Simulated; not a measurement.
Q: BAs (zinc blende, space group No. 216) is relaxed with LDA in a plane-wave PAW code. What lattice parameters of the conventional cell result?

A: a = 4.732 Å.

Q: Is it a metal or does it have a gap at this level?

A: A gap of 1.10 eV, indirect.

Measured, for comparison: gap (eV) 1.82 [indirect, absorption edge; room temperature; sources disagree; as given in Joon Sang Kang, Man Li, Huan Wu et al., Applied Physics Letters (2019), arXiv:1911.11281] against 1.10 (no spin–orbit coupling); a (Å) 4.777 [room temperature; as given in M J Lucero, T M Henderson, G E Scuseria, Journal of Physics Condensed Matter (2012), arXiv:1111.4515] against 4.732. The calculation is for a static lattice.

Space group F-43m (zinc blende). The cell was relaxed with LDA under the symmetry of its start; phonons on a q-mesh show no instability. Scalar-relativistic: spin–orbit coupling is off unless named, which matters more the heavier the elements.

Potentials: the later of the program's two PAW sets.
